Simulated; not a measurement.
Question: NaI (rock salt, Fm-3m) is relaxed with the unnamed program at the PBE level (PAW). What lattice parameters of the conventional cell result?

Answer: a = 6.528 Å.

Question: Is it a metal or does it have a gap at this level?

Answer: A gap of 3.58 eV, direct.

Measured, for comparison: gap (eV) 5.90 [temperature not stated; as given in arXiv:2211.14644] against 3.58; a (Å) 6.409 [0 K or low temperature; as given in Klaus Doll, Hermann Stoll, Physical review. B, Condensed matter (1998), arXiv:cond-mat/9801031] against 6.528. The calculation is for a static lattice.

The PBE relaxation kept the symmetry of its start; phonons on a q-mesh show no instability. Spin–orbit coupling is left out.

Potentials: the later of the program's two PAW sets.
